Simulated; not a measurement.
**C5H11N: one molecule under many settings**

Aim: run C5H11N under a spread of inputs, and see what each costs and gives.

Program: an electronic-structure code, Gaussian basis. Level of theory: the settings change from run to run. These are calculated values, not measurements.

### 1 The geometry

The structure was relaxed beforehand with PBE0-D4 in a triple-zeta def2 set.

SMILES `C1CCNCC1`, 17 atoms, charge 0, spin multiplicity 1.

Atoms are counted from 1 here; the program's logs count them from 0.

Bond lengths: C1–C2 1.523 Å, C1–C6 1.523 Å, C1–H7 1.094 Å, C1–H8 1.098 Å, C2–C3 1.525 Å, C2–H9 1.095 Å, C2–H10 1.098 Å, C3–N4 1.453 Å, C3–H11 1.094 Å, C3–H12 1.098 Å, N4–C5 1.453 Å, N4–H13 1.014 Å, C5–C6 1.525 Å, C5–H14 1.094 Å, C5–H15 1.098 Å, C6–H16 1.095 Å, C6–H17 1.098 Å. Angles: C2–C1–C6 110.7°, C2–C1–H7 110.7°, C2–C1–H8 109.0°, C6–C1–H7 110.7°, C6–C1–H8 109.0°, H7–C1–H8 106.5°, C1–C2–C3 110.5°, C1–C2–H9 110.7°, C1–C2–H10 109.5°, C3–C2–H9 110.2°, C3–C2–H10 109.1°, H9–C2–H10 106.8°, C2–C3–N4 114.1°, C2–C3–H11 110.8°, C2–C3–H12 109.1°, N4–C3–H11 108.6°, N4–C3–H12 107.5°, H11–C3–H12 106.5° and more.

### 2 SPW92/def2-SVP

Options: coordinates scaled by 0.96, density fitting with def2-universal-jkfit, the search for lower states set to full.

Input file in.yaml:

```yaml
crystal:
  periodic: [false, false, false]
  atoms:
    - {symbol: C, position_ang: [-0.183124, -0.169267, 1.268377]}
    - {symbol: C, position_ang: [1.122462, -0.374752, 0.643072]}
    - {symbol: C, position_ang: [0.964924, -0.751714, -0.762740]}
    - {symbol: N, position_ang: [0.178889, 0.130837, -1.503412]}
    - {symbol: C, position_ang: [-1.061767, 0.356537, -0.907447]}
    - {symbol: C, position_ang: [-0.983638, 0.776924, 0.492695]}
    - {symbol: H, position_ang: [-0.072875, 0.161671, 2.258804]}
    - {symbol: H, position_ang: [-0.690774, -1.091464, 1.315526]}
    - {symbol: H, position_ang: [1.669430, -1.111008, 1.156620]}
    - {symbol: H, position_ang: [1.683233, 0.515437, 0.700142]}
    - {symbol: H, position_ang: [1.899679, -0.841307, -1.232016]}
    - {symbol: H, position_ang: [0.510300, -1.701124, -0.815776]}
    - {symbol: H, position_ang: [0.648879, 0.977004, -1.605401]}
    - {symbol: H, position_ang: [-1.584305, 1.063830, -1.480775]}
    - {symbol: H, position_ang: [-1.609561, -0.541926, -0.967133]}
    - {symbol: H, position_ang: [-1.949171, 0.867749, 0.898250]}
    - {symbol: H, position_ang: [-0.542587, 1.732579, 0.541215]}
basis:
  gaussian: {orbitals: def2-SVP, fitting: {mean_field: def2-universal-jkfit}}
hamiltonian: {xc: {name: SPW92}}
scf: {lower_state_search: full}
output: {forces: true}
```

Launch:

```sh
dft run in.yaml --threads 2 --pin off --events-out ev --progress --plain --max-ram 22528MiB --backend cpu
```

The program printed, cut to the lines that bear on the results:

```text
Functional definition: SPW92
  name "SPW92"
  cite "Dirac, Proc. Camb. Phil. Soc. 26, 376 (1930) doi:10.1017/S0305004100016108"
  cite "Slater, Phys. Rev. 81, 385 (1951) doi:10.1103/PhysRev.81.385"
  cite "Perdew & Wang, Phys. Rev. B 45, 13244 (1992) doi:10.1103/PhysRevB.45.13244"
[...]
650 factors; integrals over basis functions are off by at most 1.9e-1 eV
[...]
mean field -6785.78947006 eV, -249.3731634515 hartree, gradient 2.0e-5 eV, S^2 0.000000; 1 other end points of the search recorded, 0 dependent functions left out
[...]
reference -6785.78950013 eV, -249.3731645564 hartree; 24, 24 occupied and 115, 115 virtual orbitals, 650 factors
Total energy: -6785.78950013 eV, -249.3731645564 hartree
Atom 0 at    -0.183124    -0.169267     1.268377 Å, force     0.274578     0.453148    -0.375125 eV/Å
Atom 1 at     1.122462    -0.374752     0.643072 Å, force    -0.525269    -0.299839    -0.134036 eV/Å
Atom 2 at     0.964924    -0.751714    -0.762740 Å, force    -0.034675     0.591258     0.147154 eV/Å
Atom 3 at     0.178889     0.130837    -1.503412 Å, force    -0.592552    -1.259958    -1.350527 eV/Å
Atom 4 at    -1.061767     0.356537    -0.907447 Å, force     0.498229     0.299852     0.185203 eV/Å
Atom 5 at    -0.983638     0.776924     0.492695 Å, force     0.043511    -0.610865    -0.093425 eV/Å
Atom 6 at    -0.072875     0.161671     2.258804 Å, force     0.208450     0.677174     2.266756 eV/Å
Atom 7 at    -0.690774    -1.091464     1.315526 Å, force    -1.137387    -2.062794     0.131555 eV/Å
Atom 8 at     1.669430    -1.111008     1.156620 Å, force     1.294836    -1.597772     1.160090 eV/Å
Atom 9 at     1.683233     0.515437     0.700142 Å, force     1.279357     1.973650     0.128210 eV/Å
Atom 10 at     1.899679    -0.841307    -1.232016 Å, force     2.154631    -0.355821    -1.054606 eV/Å
Atom 11 at     0.510300    -1.701124    -0.815776 Å, force    -0.952016    -2.228455    -0.091229 eV/Å
Atom 12 at     0.648879     0.977004    -1.605401 Å, force     1.371220     2.440268    -0.515577 eV/Å
Atom 13 at    -1.584305     1.063830    -1.480775 Å, force    -1.332634     1.551114    -1.303599 eV/Å
Atom 14 at    -1.609561    -0.541926    -0.967133 Å, force    -1.350832    -2.010371    -0.119705 eV/Å
Atom 15 at    -1.949171     0.867749     0.898250 Å, force    -2.157876     0.290268     0.913564 eV/Å
Atom 16 at    -0.542587     1.732579     0.541215 Å, force     0.958430     2.149142     0.105296 eV/Å
Dipole moment:     0.054669     0.121452     0.164486 e Å
```

Run time: 1.5 s. Hardware: 2 threads of AMD EPYC 7R13, shared host.

Largest force 2.846 eV/Å, dipole 1.02 D.

### 3 PBEsol/def2-mTZVPP

Input file in.yaml:

```yaml
crystal:
  periodic: [false, false, false]
  atoms:
    - {symbol: C, position_ang: [-0.190754, -0.176319, 1.321226]}
    - {symbol: C, position_ang: [1.169231, -0.390366, 0.669866]}
    - {symbol: C, position_ang: [1.005129, -0.783035, -0.794521]}
    - {symbol: N, position_ang: [0.186342, 0.136288, -1.566054]}
    - {symbol: C, position_ang: [-1.106007, 0.371392, -0.945257]}
    - {symbol: C, position_ang: [-1.024623, 0.809296, 0.513224]}
    - {symbol: H, position_ang: [-0.075911, 0.168407, 2.352921]}
    - {symbol: H, position_ang: [-0.719556, -1.136941, 1.370340]}
    - {symbol: H, position_ang: [1.738989, -1.157300, 1.204813]}
    - {symbol: H, position_ang: [1.753367, 0.536914, 0.729315]}
    - {symbol: H, position_ang: [1.978833, -0.876361, -1.283350]}
    - {symbol: H, position_ang: [0.531562, -1.772005, -0.849767]}
    - {symbol: H, position_ang: [0.675915, 1.017713, -1.672293]}
    - {symbol: H, position_ang: [-1.650317, 1.108156, -1.542474]}
    - {symbol: H, position_ang: [-1.676626, -0.564506, -1.007431]}
    - {symbol: H, position_ang: [-2.030387, 0.903905, 0.935677]}
    - {symbol: H, position_ang: [-0.565195, 1.804770, 0.563766]}
basis:
  gaussian: {orbitals: def2-mTZVPP}
hamiltonian: {xc: {name: PBEsol}}
output: {forces: true}
```

Same command.

The program printed, cut to the lines that bear on the results:

```text
Functional definition: PBEsol
  name "PBEsol"
  cite "Perdew et al., Phys. Rev. Lett. 100, 136406 (2008) doi:10.1103/PhysRevLett.100.136406"
  cite "Perdew, Burke & Ernzerhof, Phys. Rev. Lett. 77, 3865 (1996) doi:10.1103/PhysRevLett.77.3865"
  parent pbesol
[...]
1712 factors; their error is unknown
[...]
mean field -6818.21597166 eV, -250.5648154056 hartree, gradient 3.1e-5 eV, S^2 0.000000; 0 other end points of the search recorded, 0 dependent functions left out
[...]
reference -6818.21600968 eV, -250.5648168031 hartree; 24, 24 occupied and 150, 150 virtual orbitals, 1712 factors
Total energy: -6818.21600968 eV, -250.5648168031 hartree
Atom 0 at    -0.190754    -0.176319     1.321226 Å, force     0.072603     0.101915    -0.236308 eV/Å
Atom 1 at     1.169231    -0.390366     0.669866 Å, force    -0.218721    -0.000993    -0.103703 eV/Å
[...]
Atom 7 at    -0.719556    -1.136941     1.370340 Å, force    -0.175346    -0.318881     0.013620 eV/Å
Atom 8 at     1.738989    -1.157300     1.204813 Å, force     0.197163    -0.254084     0.188328 eV/Å
Atom 9 at     1.753367     0.536914     0.729315 Å, force     0.190537     0.299217     0.017625 eV/Å
Atom 10 at     1.978833    -0.876361    -1.283350 Å, force     0.325995    -0.041371    -0.178162 eV/Å
Atom 11 at     0.531562    -1.772005    -0.849767 Å, force    -0.172827    -0.333348    -0.029747 eV/Å
Atom 12 at     0.675915     1.017713    -1.672293 Å, force     0.252918     0.456485    -0.046202 eV/Å
Atom 13 at    -1.650317     1.108156    -1.542474 Å, force    -0.189137     0.240318    -0.214943 eV/Å
Atom 14 at    -1.676626    -0.564506    -1.007431 Å, force    -0.184073    -0.327199    -0.030550 eV/Å
Atom 15 at    -2.030387     0.903905     0.935677 Å, force    -0.338908     0.039054     0.150052 eV/Å
Atom 16 at    -0.565195     1.804770     0.563766 Å, force     0.147327     0.322846     0.014540 eV/Å
Dipole moment:     0.044986     0.108883     0.203836 e Å
```

It took 2.9 s on 2 threads of AMD EPYC 7R13, shared host.

Largest force 0.524 eV/Å, dipole 1.13 D.

### 4 SPW92/def2-TZVP

Set apart from the defaults: high accuracy.

in.yaml, as its differences from that of step 3:

```diff
@@ -21,4 +21,5 @@
 basis:
-  gaussian: {orbitals: def2-mTZVPP}
-hamiltonian: {xc: {name: PBEsol}}
+  gaussian: {orbitals: def2-TZVP}
+hamiltonian: {xc: {name: SPW92}}
+accuracy: high
 output: {forces: true}
```

Launched as before.

The program printed, cut to the lines that bear on the results:

```text
Functional definition: SPW92
  name "SPW92"
  cite "Dirac, Proc. Camb. Phil. Soc. 26, 376 (1930) doi:10.1017/S0305004100016108"
  cite "Slater, Phys. Rev. 81, 385 (1951) doi:10.1103/PhysRev.81.385"
  cite "Perdew & Wang, Phys. Rev. B 45, 13244 (1992) doi:10.1103/PhysRevB.45.13244"
[...]
4866 factors; integrals over basis functions are off by at most 8.4e-9 eV
[...]
mean field -6794.33069314 eV, -249.6870476100 hartree, gradient 2.5e-8 eV, S^2 0.000000; 0 other end points of the search recorded, 0 dependent functions left out
[...]
reference -6794.33069734 eV, -249.6870477644 hartree; 24, 24 occupied and 228, 228 virtual orbitals, 4866 factors
Total energy: -6794.33069734 eV, -249.6870477644 hartree
Atom 0 at    -0.190754    -0.176319     1.321226 Å, force     0.197962     0.293205    -0.527018 eV/Å
[...]
Atom 7 at    -0.719556    -1.136941     1.370340 Å, force    -0.156870    -0.288283    -0.010801 eV/Å
Atom 8 at     1.738989    -1.157300     1.204813 Å, force     0.165013    -0.221701     0.153977 eV/Å
Atom 9 at     1.753367     0.536914     0.729315 Å, force     0.157390     0.279242    -0.000545 eV/Å
Atom 10 at     1.978833    -0.876361    -1.283350 Å, force     0.285919    -0.033395    -0.148642 eV/Å
Atom 11 at     0.531562    -1.772005    -0.849767 Å, force    -0.170496    -0.305157    -0.004811 eV/Å
Atom 12 at     0.675915     1.017713    -1.672293 Å, force     0.242197     0.430911    -0.091912 eV/Å
Atom 13 at    -1.650317     1.108156    -1.542474 Å, force    -0.164296     0.212796    -0.180788 eV/Å
Atom 14 at    -1.676626    -0.564506    -1.007431 Å, force    -0.164406    -0.308487    -0.004376 eV/Å
Atom 15 at    -2.030387     0.903905     0.935677 Å, force    -0.290833     0.027569     0.121429 eV/Å
Atom 16 at    -0.565195     1.804770     0.563766 Å, force     0.150253     0.283145    -0.001055 eV/Å
Dipole moment:     0.047325     0.113488     0.206346 e Å
```

Wall time 27 s (2 threads of AMD EPYC 7R13, shared host); peak memory 2 GiB.

Largest force 0.673 eV/Å, dipole 1.15 D.

### 5 rPW86-PBE/aug-pcseg-2

Set apart from the defaults: unrestricted orbitals, atoms shaken by 0.08 Å, a point charge of -1.00 e beside it.

Input file in.yaml:

```yaml
crystal:
  periodic: [false, false, false]
  atoms:
    - {symbol: C, position_ang: [-0.090398, -0.067704, 1.340884]}
    - {symbol: C, position_ang: [1.150150, -0.460728, 0.683477]}
    - {symbol: C, position_ang: [1.123302, -0.750595, -0.631226]}
    - {symbol: N, position_ang: [0.220687, 0.069291, -1.686486]}
    - {symbol: C, position_ang: [-0.938456, 0.326518, -0.866419]}
    - {symbol: C, position_ang: [-1.137093, 0.825542, 0.447069]}
    - {symbol: H, position_ang: [-0.056156, 0.311608, 2.310574]}
    - {symbol: H, position_ang: [-0.641879, -1.281197, 1.449616]}
    - {symbol: H, position_ang: [1.782036, -1.008261, 1.160564]}
    - {symbol: H, position_ang: [1.791227, 0.489732, 0.724906]}
    - {symbol: H, position_ang: [2.033165, -0.963515, -1.220364]}
    - {symbol: H, position_ang: [0.405066, -1.608179, -0.730339]}
    - {symbol: H, position_ang: [0.608671, 1.018729, -1.683303]}
    - {symbol: H, position_ang: [-1.579880, 1.224611, -1.526340]}
    - {symbol: H, position_ang: [-1.741532, -0.551968, -0.894983]}
    - {symbol: H, position_ang: [-2.052506, 0.840660, 0.969824]}
    - {symbol: H, position_ang: [-0.609400, 1.773528, 0.539188]}
basis:
  gaussian: {orbitals: aug-pcseg-2, point_charges: [{charge: -1.00, position_ang: [6.108, -0.200, 0.143]}]}
magnetization: {spin_polarized: true, initial_magnetization: 0}
hamiltonian: {xc: {name: rPW86-PBE}}
```

Launch:

```sh
dft run in.yaml --threads 2 --pin off --events-out ev --progress --plain --max-ram 22528MiB --backend cuda --devices 0, --max-vram 18GiB
```

The program printed:

```text
Functional definition: rPW86-PBE
  name "rPW86-PBE"
  cite "Murray, Lee & Langreth, J. Chem. Theory Comput. 5, 2754 (2009) doi:10.1021/ct900365q"
  cite "Perdew, Burke & Ernzerhof, Phys. Rev. Lett. 77, 3865 (1996) doi:10.1103/PhysRevLett.77.3865"
  parent pbe
  exchange = rpw86_x
  correlation = pbe_c
1875 factors; their error is unknown
mean field evaluation 1: about -6840.6021 eV, gradient 7.6e1 eV
mean field evaluation 2: about -6584.0473 eV, gradient 2.1e2 eV
mean field evaluation 4: about -6867.1882 eV, gradient 2.0e1 eV
mean field evaluation 8: about -6868.8596 eV, gradient 1.4e-1 eV
mean field evaluation 16: about -6868.7663 eV, gradient 9.9e-4 eV
mean field -6868.76624028 eV, -252.4225035134 hartree, gradient 5.3e-5 eV, S^2 0.000000; 0 other end points of the search recorded, 0 dependent functions left out
reference -6868.76641779 eV, -252.4225100367 hartree; 24, 24 occupied and 505, 505 virtual orbitals, 1875 factors
Total energy: -6868.76641779 eV, -252.4225100367 hartree
```

Run time: 13 s. Hardware: 1 × H100 (card shared with other runs) with 2 threads of AMD EPYC 7R13, shared host; peak host memory 1.4 GiB.

⟨S²⟩ 0.000.

### 6 B3LYP5/def2-TZVPP

This run has coordinates scaled by 1.05, density fitting with def2-universal-jkfit, finite nuclei.

Input file in.yaml:

```yaml
crystal:
  periodic: [false, false, false]
  atoms:
    - {symbol: C, position_ang: [-0.200292, -0.185135, 1.387287]}
    - {symbol: C, position_ang: [1.227693, -0.409884, 0.703360]}
    - {symbol: C, position_ang: [1.055386, -0.822187, -0.834247]}
    - {symbol: N, position_ang: [0.195660, 0.143102, -1.644356]}
    - {symbol: C, position_ang: [-1.161308, 0.389962, -0.992520]}
    - {symbol: C, position_ang: [-1.075854, 0.849761, 0.538885]}
    - {symbol: H, position_ang: [-0.079707, 0.176828, 2.470567]}
    - {symbol: H, position_ang: [-0.755534, -1.193789, 1.438857]}
    - {symbol: H, position_ang: [1.825939, -1.215165, 1.265053]}
    - {symbol: H, position_ang: [1.841036, 0.563760, 0.765780]}
    - {symbol: H, position_ang: [2.077774, -0.920180, -1.347518]}
    - {symbol: H, position_ang: [0.558140, -1.860605, -0.892255]}
    - {symbol: H, position_ang: [0.709711, 1.068598, -1.755908]}
    - {symbol: H, position_ang: [-1.732833, 1.163564, -1.619598]}
    - {symbol: H, position_ang: [-1.760457, -0.592732, -1.057802]}
    - {symbol: H, position_ang: [-2.131906, 0.949100, 0.982461]}
    - {symbol: H, position_ang: [-0.593454, 1.895009, 0.591954]}
basis:
  gaussian: {orbitals: def2-TZVPP, fitting: {mean_field: def2-universal-jkfit}, nuclear_model: gaussian}
hamiltonian: {xc: {name: B3LYP5}}
output: {forces: true}
```

Same command.

The program printed:

```text
Functional definition: B3LYP5
  name "B3LYP5"
  cite "Stephens, Devlin, Chabalowski & Frisch, J. Phys. Chem. 98, 11623 (1994) doi:10.1021/j100096a001"
  cite "Becke, Phys. Rev. A 38, 3098 (1988) doi:10.1103/PhysRevA.38.3098"
  cite "Lee, Yang & Parr, Phys. Rev. B 37, 785 (1988) doi:10.1103/PhysRevB.37.785"
  cite "Vosko, Wilk & Nusair, Can. J. Phys. 58, 1200 (1980) doi:10.1139/p80-159"
  parameter a0 = 0.2
  parameter ax = 0.72
  parameter ac = 0.81
  exchange = (1 - a0 - ax)*slater_x + ax*b88_x + a0*exact_x
  correlation = (1 - ac)*vwn5_c + ac*lyp_c
650 factors; integrals over basis functions are off by at most 9.6e-1 eV
mean field evaluation 1: about -6838.5302 eV, gradient 7.4e1 eV
mean field evaluation 2: about -6819.9179 eV, gradient 1.1e2 eV
mean field evaluation 4: about -6851.6964 eV, gradient 5.9e0 eV
mean field evaluation 8: about -6851.7545 eV, gradient 2.6e-1 eV
mean field evaluation 16: about -6851.7547 eV, gradient 6.2e-5 eV
mean field -6851.75468287 eV, -251.7973403092 hartree, gradient 6.2e-5 eV, S^2 0.000000; 0 other end points of the search recorded, 0 dependent functions left out
the calculation of the forces begins
reference -6851.75500579 eV, -251.7973521766 hartree; 24, 24 occupied and 316, 316 virtual orbitals, 650 factors
Total energy: -6851.75500579 eV, -251.7973521766 hartree
Atom 0 at    -0.200292    -0.185135     1.387287 Å, force    -0.076381    -0.137185     0.019101 eV/Å
Atom 1 at     1.227693    -0.409884     0.703360 Å, force     0.092093     0.117472     0.000712 eV/Å
Atom 2 at     1.055386    -0.822187    -0.834247 Å, force    -0.066060    -0.098738    -0.018366 eV/Å
Atom 3 at     0.195660     0.143102    -1.644356 Å, force     0.247726     0.601154     1.134468 eV/Å
Atom 4 at    -1.161308     0.389962    -0.992520 Å, force    -0.045543    -0.109957    -0.016901 eV/Å
Atom 5 at    -1.075854     0.849761     0.538885 Å, force     0.049295     0.140875    -0.002343 eV/Å
Atom 6 at    -0.079707     0.176828     2.470567 Å, force    -0.146275    -0.469387    -1.546198 eV/Å
Atom 7 at    -0.755534    -1.193789     1.438857 Å, force     0.781261     1.415470    -0.101421 eV/Å
Atom 8 at     1.825939    -1.215165     1.265053 Å, force    -0.873502     1.092416    -0.788347 eV/Å
Atom 9 at     1.841036     0.563760     0.765780 Å, force    -0.884889    -1.352492    -0.101833 eV/Å
Atom 10 at     2.077774    -0.920180    -1.347518 Å, force    -1.466859     0.229750     0.714688 eV/Å
Atom 11 at     0.558140    -1.860605    -0.892255 Å, force     0.644816     1.522009     0.073289 eV/Å
Atom 12 at     0.709711     1.068598    -1.755908 Å, force    -0.894749    -1.588898     0.362677 eV/Å
Atom 13 at    -1.732833     1.163564    -1.619598 Å, force     0.897133    -1.062948     0.883478 eV/Å
Atom 14 at    -1.760457    -0.592732    -1.057802 Å, force     0.924282     1.369189     0.093243 eV/Å
Atom 15 at    -2.131906     0.949100     0.982461 Å, force     1.468545    -0.188281    -0.621123 eV/Å
Atom 16 at    -0.593454     1.895009     0.591954 Å, force    -0.650893    -1.480448    -0.085125 eV/Å
Dipole moment:     0.041490     0.103051     0.208135 e Å
```

Wall time 3.9 s (1 × H100 (card shared with other runs) with 2 threads of AMD EPYC 7R13, shared host); peak host memory 0.85 GiB.

Largest force 1.859 eV/Å, dipole 1.13 D.

### 7 B3LYP/6-31++G**

This run has D4 dispersion, the search for lower states set to full.

Input file in.yaml:

```yaml
crystal:
  periodic: [false, false, false]
  atoms:
    - {symbol: C, position_ang: [-0.190754, -0.176319, 1.321226]}
    - {symbol: C, position_ang: [1.169231, -0.390366, 0.669866]}
    - {symbol: C, position_ang: [1.005129, -0.783035, -0.794521]}
    - {symbol: N, position_ang: [0.186342, 0.136288, -1.566054]}
    - {symbol: C, position_ang: [-1.106007, 0.371392, -0.945257]}
    - {symbol: C, position_ang: [-1.024623, 0.809296, 0.513224]}
    - {symbol: H, position_ang: [-0.075911, 0.168407, 2.352921]}
    - {symbol: H, position_ang: [-0.719556, -1.136941, 1.370340]}
    - {symbol: H, position_ang: [1.738989, -1.157300, 1.204813]}
    - {symbol: H, position_ang: [1.753367, 0.536914, 0.729315]}
    - {symbol: H, position_ang: [1.978833, -0.876361, -1.283350]}
    - {symbol: H, position_ang: [0.531562, -1.772005, -0.849767]}
    - {symbol: H, position_ang: [0.675915, 1.017713, -1.672293]}
    - {symbol: H, position_ang: [-1.650317, 1.108156, -1.542474]}
    - {symbol: H, position_ang: [-1.676626, -0.564506, -1.007431]}
    - {symbol: H, position_ang: [-2.030387, 0.903905, 0.935677]}
    - {symbol: H, position_ang: [-0.565195, 1.804770, 0.563766]}
basis:
  gaussian: {orbitals: "6-31++G**"}
hamiltonian: {xc: {name: B3LYP}, dispersion: d4}
scf: {lower_state_search: full}
output: {forces: true}
```

Launch:

```sh
dft run in.yaml --threads 2 --pin off --events-out ev --progress --plain --max-ram 22528MiB --backend cpu
```

The program printed, cut to the lines that bear on the results:

```text
Functional definition: B3LYP
  name "B3LYP"
  cite "Stephens, Devlin, Chabalowski & Frisch, J. Phys. Chem. 98, 11623 (1994) doi:10.1021/j100096a001"
  cite "Becke, Phys. Rev. A 38, 3098 (1988) doi:10.1103/PhysRevA.38.3098"
  cite "Lee, Yang & Parr, Phys. Rev. B 37, 785 (1988) doi:10.1103/PhysRevB.37.785"
  cite "Vosko, Wilk & Nusair, Can. J. Phys. 58, 1200 (1980) doi:10.1139/p80-159"
[...]
1645 factors; integrals over basis functions are off by at most 1.4e-3 eV
[...]
mean field -6855.31870154 eV, -251.9283155798 hartree, gradient 3.1e-5 eV, S^2 0.000000; 0 other end points of the search recorded, 0 dependent functions left out
[...]
reference -6855.31910745 eV, -251.9283304967 hartree; 24, 24 occupied and 156, 156 virtual orbitals, 1645 factors
Total energy: -6855.91763799 eV, -251.9503260882 hartree
[...]
Atom 7 at    -0.719556    -1.136941     1.370340 Å, force    -0.046290    -0.082373     0.017457 eV/Å
Atom 8 at     1.738989    -1.157300     1.204813 Å, force     0.061980    -0.067418     0.047497 eV/Å
Atom 9 at     1.753367     0.536914     0.729315 Å, force     0.058620     0.078888     0.012467 eV/Å
Atom 10 at     1.978833    -0.876361    -1.283350 Å, force     0.077211    -0.013195    -0.046863 eV/Å
Atom 11 at     0.531562    -1.772005    -0.849767 Å, force    -0.029958    -0.079807    -0.013818 eV/Å
Atom 12 at     0.675915     1.017713    -1.672293 Å, force     0.095848     0.165671    -0.073590 eV/Å
Atom 13 at    -1.650317     1.108156    -1.542474 Å, force    -0.047134     0.054800    -0.055741 eV/Å
Atom 14 at    -1.676626    -0.564506    -1.007431 Å, force    -0.049429    -0.069160    -0.015209 eV/Å
Atom 15 at    -2.030387     0.903905     0.935677 Å, force    -0.094811     0.018320     0.036302 eV/Å
Atom 16 at    -0.565195     1.804770     0.563766 Å, force     0.033512     0.092617     0.010674 eV/Å
Dipole moment:     0.045510     0.114486     0.239414 e Å
```

Run time: 6.5 s. Hardware: 2 threads of AMD EPYC 7R13, shared host.

Largest force 0.398 eV/Å, dipole 1.29 D.

(Part 1 of 2 ends here.)
